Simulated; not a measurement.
MgSiN₂ (Pna2₁, No. 33) was calculated with r²SCAN-D4 (PAW).

Run with plane-wave cutoff 500 eV, 8×6×8 k mesh (along the axes of the cell as run), gaussian smearing 0.02 eV, scalar-relativistic PAW data made under PBE.

Computed at the level's own relaxed cell.

Task: What does this level give for the equilibrium volume per atom and band gap?

Result: 
* **equilibrium volume per atom**: 10.52 Å³/atom
* **band gap**: 4.83 eV (on the SCF k mesh)

Measured, for comparison: band gap 5.6 ± 0.2 eV (room temperature, not corrected to a static lattice, soft X-ray absorption and emission; as tabulated in Fang (2021), arXiv:2108.07545). Computed (rounded) less measured: band gap -0.77 eV.

Note: a distance lies near a switch of the dispersion term, which can move the cell.

Computed values are for the static lattice.

The result took very roughly 12 core-minutes.

The program is a first-principles code.
